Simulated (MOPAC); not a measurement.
Job for MOPAC: AM1 on C2H6O (a complex).

```
AM1 1SCF PRECISE CHARGE=0 THREADS=1
C2H6O

O      0.13675347 1     0.07344211 1    -0.50661807 1
H     -0.67679926 1     0.52212721 1    -0.75763626 1
H      0.11647602 1     0.04017528 1     0.45891257 1
C     -0.31493955 1    -0.58443855 1     2.81457201 1
C      0.31338685 1     0.58295074 1     2.86477569 1
H     -1.39442967 1    -0.65328000 1     2.87638722 1
H      0.22484403 1    -1.51824693 1     2.71351758 1
H      1.39300471 1     0.65215899 1     2.80695520 1
H     -0.22673489 1     1.51626397 1     2.96956049 1
```

Program output:

```
*******************************************************************************
 **                                                                           **
 **                              MOPAC v23.2.5                                **
 **                                                                           **
 *******************************************************************************
 ** MOPAC's Digital Object Identifier: https://doi.org/10.5281/zenodo.6511958 **
 **                                                                           **
 ** Please cite the open-source release paper for use of this MOPAC version:  **
 ** J. E. Moussa and J. J. P. Stewart (2026)                                  **
 ** MOPAC: An open-source semiempirical molecular orbital program             **
 ** J. Open Source Softw., 11(119), 8025, https://doi.org/10.21105/joss.08025 **
 *******************************************************************************

                              AM1 CALCULATION RESULTS

 *******************************************************************************
 *  AM1        - The AM1 Hamiltonian to be used
 *
 *
 *
 *                 CHARGE ON SYSTEM = 0
 *
 *
 *
 *  PRECISE    - TIGHTER CRITERIA TO BE USED
 *  1SCF       - DO 1 SCF AND THEN STOP
 *  THREADS=1  - MULTI-THREADING NOT USED
 *  T=         - A TIME OF 172800.0 SECONDS REQUESTED
 *  DUMP=N     - RESTART FILE WRITTEN EVERY 7200.0 SECONDS REQUESTED
 *******************************************************************************
AM1 1SCF PRECISE CHARGE=0 THREADS=1
 C2H6O

   ATOM   CHEMICAL          X               Y               Z
  NUMBER   SYMBOL      (ANGSTROMS)     (ANGSTROMS)     (ANGSTROMS)

     1       O          0.13675347  *   0.07344211  *  -0.50661807  *
     2       H         -0.67679926  *   0.52212721  *  -0.75763626  *
     3       H          0.11647602  *   0.04017528  *   0.45891257  *
     4       C         -0.31493955  *  -0.58443855  *   2.81457201  *
     5       C          0.31338685  *   0.58295074  *   2.86477569  *
     6       H         -1.39442967  *  -0.65328000  *   2.87638722  *
     7       H          0.22484403  *  -1.51824693  *   2.71351758  *
     8       H          1.39300471  *   0.65215899  *   2.80695520  *
     9       H         -0.22673489  *   1.51626397  *   2.96956049  *



          CARTESIAN COORDINATES

    NO.       ATOM           X           Y           Z

     1         O          0.1368      0.0734     -0.5066
     2         H         -0.6768      0.5221     -0.7576
     3         H          0.1165      0.0402      0.4589
     4         C         -0.3149     -0.5844      2.8146
     5         C          0.3134      0.5830      2.8648
     6         H         -1.3944     -0.6533      2.8764
     7         H          0.2248     -1.5182      2.7135
     8         H          1.3930      0.6522      2.8070
     9         H         -0.2267      1.5163      2.9696

  H: (AM1): M.J.S. DEWAR ET AL, J. AM. CHEM. SOC. 107 3902-3909 (1985)
  C: (AM1): M.J.S. DEWAR ET AL, J. AM. CHEM. SOC. 107 3902-3909 (1985)
  O: (AM1): M.J.S. DEWAR ET AL, J. AM. CHEM. SOC. 107 3902-3909 (1985)

           Empirical Formula: C2 H6 O  =     9 atoms



      MOLECULAR POINT GROUP   :   Cs


      RHF CALCULATION, NO. OF DOUBLY OCCUPIED LEVELS = 10


 -------------------------------------------------------------------------------
 AM1 1SCF PRECISE CHARGE=0 THREADS=1
 C2H6O



     1SCF WAS SPECIFIED, SO BFGS WAS NOT USED
     SCF FIELD WAS ACHIEVED


                              AM1 CALCULATION
                                                       MOPAC v23.2.5 Linux




          FINAL HEAT OF FORMATION =        -43.19749 KCAL/MOL =    -180.73830 KJ/MOL


          COSMO AREA              =        101.44 SQUARE ANGSTROMS
          COSMO VOLUME            =         79.98 CUBIC ANGSTROMS

          IONIZATION POTENTIAL    =         10.862488 EV
          HOMO LUMO ENERGIES (EV) =        -10.862  1.078
          NO. OF FILLED LEVELS    =         10
          MOLECULAR WEIGHT        =         46.0688         POINT GROUP:  Cs

          MOLECULAR DIMENSIONS (Angstroms)

            Atom       Atom       Distance
            H     7    H     2     4.12614
            H     9    O     1     3.12322
            H     8    H     6     3.06577


          SCF CALCULATIONS        =          1





   ATOM   CHEMICAL          X               Y               Z
  NUMBER   SYMBOL      (ANGSTROMS)     (ANGSTROMS)     (ANGSTROMS)

     1       O          0.13675347  *   0.07344211  *  -0.50661807  *
     2       H         -0.67679926  *   0.52212721  *  -0.75763626  *
     3       H          0.11647602  *   0.04017528  *   0.45891257  *
     4       C         -0.31493955  *  -0.58443855  *   2.81457201  *
     5       C          0.31338685  *   0.58295074  *   2.86477569  *
     6       H         -1.39442967  *  -0.65328000  *   2.87638722  *
     7       H          0.22484403  *  -1.51824693  *   2.71351758  *
     8       H          1.39300471  *   0.65215899  *   2.80695520  *
     9       H         -0.22673489  *   1.51626397  *   2.96956049  *

                             CARTESIAN COORDINATES

   1    O        0.136753470     0.073442110    -0.506618070
   2    H       -0.676799260     0.522127210    -0.757636260
   3    H        0.116476020     0.040175280     0.458912570
   4    C       -0.314939550    -0.584438550     2.814572010
   5    C        0.313386850     0.582950740     2.864775690
   6    H       -1.394429670    -0.653280000     2.876387220
   7    H        0.224844030    -1.518246930     2.713517580
   8    H        1.393004710     0.652158990     2.806955200
   9    H       -0.226734890     1.516263970     2.969560490


           Empirical Formula: C2 H6 O  =     9 atoms



      MOLECULAR POINT GROUP   :   Cs


                  EIGENVALUES
 -36.24619 -33.64746 -22.25212 -18.10162 -16.24084 -14.74261 -14.54533 -12.29949
 -12.22166 -10.86249   1.07842   3.86692   4.22759   4.51518   4.87795   5.36012
   5.42455   6.39546


              NET ATOMIC CHARGES AND DIPOLE CONTRIBUTIONS

  ATOM NO.   TYPE          CHARGE      No. of ELECS.   s-Pop       p-Pop
    1          O          -0.395411        6.3954     1.86195     4.53346
    2          H           0.191207        0.8088     0.80879
    3          H           0.198659        0.8013     0.80134
    4          C          -0.223435        4.2234     1.24290     2.98053
    5          C          -0.223420        4.2234     1.24291     2.98051
    6          H           0.109974        0.8900     0.89003
    7          H           0.116218        0.8838     0.88378
    8          H           0.116250        0.8838     0.88375
    9          H           0.109959        0.8900     0.89004
 DIPOLE           X         Y         Z       TOTAL
 POINT-CHG.    -0.721     0.352     0.779     1.119
 HYBRID        -0.554     0.276     0.482     0.785
 SUM           -1.276     0.628     1.261     1.901


          ATOMIC ORBITAL ELECTRON POPULATIONS

     Atom    s        px        py        pz
    1  O   1.86195   1.44527   1.83551   1.25268
    2  H   0.80879
    3  H   0.80134
    4  C   1.24290   1.00696   0.97557   0.99800
    5  C   1.24291   1.01056   0.97250   0.99745
    6  H   0.89003
    7  H   0.88378
    8  H   0.88375
    9  H   0.89004

 **********************
 *                    *
 * JOB ENDED NORMALLY *
 *                    *
 **********************




 == MOPAC DONE ==
```

The run finished.

Cost: about 0.020 core-seconds (a rough figure).
